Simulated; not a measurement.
According to PBE (plane waves, PAW), Ca in the fcc (Cu type) structure (Fm-3m) relaxes to a = 5.526 Å. Ca has 12 nearest neighbours from 3.91 Å (cuboctahedral).

Electronic character: metallic (no gap).

An equation-of-state fit gives a bulk modulus of 17.4 GPa. The relaxed-ion elastic constants in GPa are C11 = 22.2, C12 = 15.1, C44 = 15.7. The elastic constants imply a Debye temperature near 225 K.

Measured, for comparison: a (Å) 5.553 [static lattice; 0 K; as given in Gábor I. Csonka, John P. Perdew, Adrienn Ruzsinszky et al., Physical Review B (2009), arXiv:0903.4037] against 5.526; B₀ (GPa) 18.6 [static lattice; 0 K; sources disagree; as given in H. Levämäki, M. P. J. Punkkinen, K. Kokko et al., Physical Review B (2014), arXiv:1402.3671] against 17.4; C44 (GPa) 16.0 [temperature not stated; as given in Travis E. Jones, Mark E. Eberhart, Dennis P. Clougherty, Physical Review Letters (2010), arXiv:1012.0803] against 15.7. The calculation is for a static lattice.

The cell was relaxed with PBE under the symmetry of its start. As this level gives no gap, shear constants depend on the k-mesh and smearing (Fermi–Dirac, 0.1 eV here).

Potentials: the earlier of the program's two PAW sets.
